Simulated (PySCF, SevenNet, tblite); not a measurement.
**Zinc-blende AlP, equilibrium lattice constant a**

Reference value: 5.451 Å (measured, static lattice: zero-point anharmonic expansion removed; as tabulated in Mejia-Rodriguez and Trickey (2018), arXiv:1807.09216).

### Question
Which of these levels gives a lattice constant below the reference?
A) MP2 (PySCF)
B) GFN2-xTB (tblite)
C) SevenNet-l3i5 (SevenNet)
D) PBE (PySCF)

### Answer
A, MP2 (PySCF)

| level (code) | value (Å) | error (%) |
|---|---|---|
| GFN2-xTB (tblite) | 5.522 | +1.30 |
| SevenNet-l3i5 (SevenNet) | 5.500 | +0.90 |
| PBE (PySCF) | 5.509 ± 0.02 | +1.06 |
| MP2 (PySCF) | 5.414 ± 0.02 | -0.68 |

MP2 falls below the reference by more than its bar, and the other three lie above it. The order by size of error isn't settled: MP2 (-0.68 %) and SevenNet-l3i5 (+0.90 %) differ by less than the bar on MP2, and so do PBE and GFN2-xTB by less than the bar on PBE.

A ± on a computed value is a rough bar: the spread of its extrapolation, a floor set from checks against published values, or a statistical error. GFN2-xTB: the method was fitted mainly to molecules. GFN2-xTB: the run uses a supercell at the zone centre in place of a k mesh.

Machine-learned potentials (SevenNet-l3i5) are trained on DFT data, which may include these solids.

Differences are worked out from the printed values.
